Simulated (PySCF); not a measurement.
**SCl2O2 (sulfuryl chloride) at PBE0/cc-pVDZ**

Aim: the vertical ionisation energy of SCl2O2 (sulfuryl chloride) at PBE0/cc-pVDZ, from 2 runs. Input form: a Python script.

The results are computed with PySCF 2.14.0.

2 further runs of the same task are left out: 1 that didn't finish, 1 set aside as unsound or not needed.

**The experiment to reproduce.**

From NIST CCCBDB, for the gas: dipole moment 1.81 D.

How close the calculation comes is told below.

## (1) The molecule

The species is SCl2O2 (5 atoms), meant as a singlet with charge 0. As SMILES, `O=S(=O)(Cl)Cl`. The coordinates come from a PBE0-D4/def2-TZVP relaxation.

Bond lengths: O1–S2 1.415 Å, S2–O3 1.416 Å, S2–Cl4 2.013 Å, S2–Cl5 2.013 Å. Angles: O1–S2–O3 123.0°, O1–S2–Cl4 107.8°, O1–S2–Cl5 107.8°, O3–S2–Cl4 107.8°, O3–S2–Cl5 107.8°, Cl4–S2–Cl5 100.5°.

## (2) The energy at PBE0/cc-pVDZ

The input, calc.py:

```python
from pyscf import gto, dft

mol = gto.M(
    atom='''
O      1.636692     0.567485    -2.355733
S     -0.129446     0.239617    -0.373788
O     -2.611035     1.235314    -0.455424
Cl    -0.396087    -3.486923     0.339962
Cl     1.499876     1.444507     2.845172
''',
    unit='bohr',
    spin=0,
    verbose=4,
    max_memory=1860,
    basis='cc-pvdz',
    charge=0,
)

mf = dft.RKS(mol)
mf.xc = 'pbe0'
mf.grids.level = 5
mf.conv_tol = 1e-10
mf.kernel()
if not mf.converged:
    mf = mf.newton().run(mf.mo_coeff, mf.mo_occ)

e_final = mf.e_tot
print('E(%s) = %.9f' % ('PBE0', e_final))
```

The run is started by

```console
$ OMP_NUM_THREADS=1 python calc.py
```

What it wrote:

```text
PySCF version 2.14.0

[INPUT] num. atoms = 5
[INPUT] num. electrons = 66
[INPUT] charge = 0
[INPUT] spin (= nelec alpha-beta = 2S) = 0
[INPUT] symmetry False subgroup None
[INPUT] Mole.unit = bohr
[INPUT] Symbol           X                Y                Z      unit          X                Y                Z       unit  Magmom
[INPUT]  1 O      0.866100107695   0.300300129539  -1.246600218612 AA    1.636692000000   0.567485000000  -2.355733000000 Bohr   0.0
[INPUT]  2 S     -0.068499873245   0.126799855749  -0.197800091315 AA   -0.129446000000   0.239617000000  -0.373788000000 Bohr   0.0
[INPUT]  3 O     -1.381700218915   0.653700017130  -0.241000002106 AA   -2.611035000000   1.235314000000  -0.455424000000 Bohr   0.0
[INPUT]  4 Cl    -0.209600213942  -1.845200187833   0.179900142979 AA   -0.396087000000  -3.486923000000   0.339962000000 Bohr   0.0
[INPUT]  5 Cl     0.793700198406   0.764400185414   1.505600183548 AA    1.499876000000   1.444507000000   2.845172000000 Bohr   0.0

nuclear repulsion = 404.866084358307
number of shells = 25
number of NR pGTOs = 175
number of NR cGTOs = 82
basis = cc-pvdz
ecp = {}

******** <class 'pyscf.dft.rks.RKS'> ********
method = RKS
initial guess = minao
damping factor = 0
level_shift factor = 0
DIIS = <class 'pyscf.scf.diis.CDIIS'>
diis_start_cycle = 1
diis_space = 8
diis_damp = 0
SCF conv_tol = 1e-10
SCF conv_tol_grad = None
SCF max_cycles = 50
direct_scf = True
direct_scf_tol = 1e-13
XC library pyscf.dft.libxc version 7.0.0
    S. Lehtola, C. Steigemann, M. J.T. Oliveira, and M. A.L. Marques.,  SoftwareX 7, 1–5 (2018)
XC functionals = pbe0
radial grids:
    Treutler-Ahlrichs [JCP 102, 346 (1995); DOI:10.1063/1.469408] (M4) radial grids

becke partition: Becke, JCP 88, 2547 (1988); DOI:10.1063/1.454033
pruning grids: <function nwchem_prune>
grids dens level: 5
symmetrized grids: False
atomic radii adjust function: <function treutler_atomic_radii_adjust>
small_rho_cutoff = 0
Set gradient conv threshold to 1e-05
Initial guess from minao.
tot grids = 215104
init E= -1469.75863526204
  HOMO = -0.36080869707501  LUMO = -0.115305926743599  gap/eV = 6.68047
cycle= 1 E= -1468.11075138188  delta_E= 1.65  |g|= 1.15  |ddm|= 2.57
  HOMO = -0.270999718902724  LUMO = -0.168460998247931  gap/eV = 2.79022
cycle= 2 E= -1467.26287561958  delta_E= 0.848  |g|= 2.39  |ddm|= 2.29
  HOMO = -0.342509861295894  LUMO = -0.101000761578801  gap/eV = 6.57180
cycle= 3 E= -1468.36482829526  delta_E= -1.1  |g|= 0.18  |ddm|= 1.67
  HOMO = -0.349850737057521  LUMO = -0.105336534901095  gap/eV = 6.65357
cycle= 4 E= -1468.37132143165  delta_E= -0.00649  |g|= 0.108  |ddm|= 0.302
  HOMO = -0.358657475960185  LUMO = -0.109582920982151  gap/eV = 6.77766
cycle= 5 E= -1468.3743810175  delta_E= -0.00306  |g|= 0.0153  |ddm|= 0.105
  HOMO = -0.35648182483362  LUMO = -0.106203742511862  gap/eV = 6.81041
cycle= 6 E= -1468.37444008363  delta_E= -5.91e-05  |g|= 0.00232  |ddm|= 0.0157
  HOMO = -0.356734858392832  LUMO = -0.106247905297056  gap/eV = 6.81610
cycle= 7 E= -1468.37444161925  delta_E= -1.54e-06  |g|= 0.000442  |ddm|= 0.0027
  HOMO = -0.35676457021423  LUMO = -0.106280513008725  gap/eV = 6.81602
cycle= 8 E= -1468.37444164042  delta_E= -2.12e-08  |g|= 0.000384  |ddm|= 0.000606
  HOMO = -0.356763924833624  LUMO = -0.106284542519631  gap/eV = 6.81589
cycle= 9 E= -1468.37444166839  delta_E= -2.8e-08  |g|= 8.51e-05  |ddm|= 0.000314
  HOMO = -0.35675946096856  LUMO = -0.106285956515561  gap/eV = 6.81573
cycle= 10 E= -1468.37444167005  delta_E= -1.66e-09  |g|= 1.21e-05  |ddm|= 7.9e-05
  HOMO = -0.356759382671379  LUMO = -0.106286034391725  gap/eV = 6.81573
cycle= 11 E= -1468.37444167008  delta_E= -3.23e-11  |g|= 8.47e-06  |ddm|= 1.84e-05
  HOMO = -0.356759990175567  LUMO = -0.106285433654294  gap/eV = 6.81576
Extra cycle  E= -1468.37444167005  delta_E= 2.59e-11  |g|= 1.44e-05  |ddm|= 1.51e-05
converged SCF energy = -1468.37444167005
E(PBE0) = -1468.374441670
```

It took 18 s on 1 thread of Arm Neoverse V1, shared host; peak memory 0.43 GiB.

## (3) The doublet cation at the same level

The input, calc.py:

```python
from pyscf import gto, dft

mol = gto.M(
    atom='''
O      1.636692     0.567485    -2.355733
S     -0.129446     0.239617    -0.373788
O     -2.611035     1.235314    -0.455424
Cl    -0.396087    -3.486923     0.339962
Cl     1.499876     1.444507     2.845172
''',
    basis='cc-pvdz',
    charge=1,
    unit='bohr',
    verbose=3,
    max_memory=1860,
    spin=1,
)

calc0 = dft.UKS(mol)
calc0.xc = 'pbe0'
calc0.conv_tol = 1e-10
calc0.grids.level = 5
calc0.kernel()
if not calc0.converged:
    calc0 = calc0.newton().run(calc0.mo_coeff, calc0.mo_occ)

energy = calc0.e_tot
print(f'total energy: {energy:.8f} hartree')
```

The run is started by

```console
$ OMP_NUM_THREADS=1 python calc.py
```

What it wrote:

```text
WARN: HOMO -0.475714283022821 >= LUMO -0.475022479437369

converged SCF energy = -1467.92500461646  <S^2> = 0.75504428  2S+1 = 2.0050379
total energy: -1467.92500462 hartree
```

Run time: 70 s. Hardware: 1 thread of Arm Neoverse V1, shared host; peak memory 0.45 GiB.

## (4) Outcome

Level: PBE0/cc-pVDZ.

| quantity | value |
| --- | --- |
| singlet SCl2O2: total energy | -1468.37444 Eh |
| singlet SCl2O2: dipole moment | 1.44 D |
| singlet SCl2O2: HOMO energy | -9.71 eV |
| singlet SCl2O2: LUMO energy | -2.89 eV |
| singlet SCl2O2: HOMO–LUMO gap | 6.82 eV |
| doublet cation: total energy | -1467.92500 Eh |
| doublet cation: HOMO energy (highest over α and β) | -16.03 eV |
| doublet cation: LUMO energy (lowest over α and β) | -14.56 eV |
| doublet cation: ⟨S²⟩ | 0.755 |
| vertical ionisation energy (to the doublet cation) | 12.230 eV |

In words: The vertical ionisation energy comes to 12.23 eV (282 kcal/mol). The negative HOMO energy of the first species, 9.71 eV, lies 2.52 eV below that difference. At PBE0/cc-pVDZ: Experiment gives 1.81 D for the dipole moment (NIST CCCBDB), so the computed value is 0.37 D (20 %) too low.
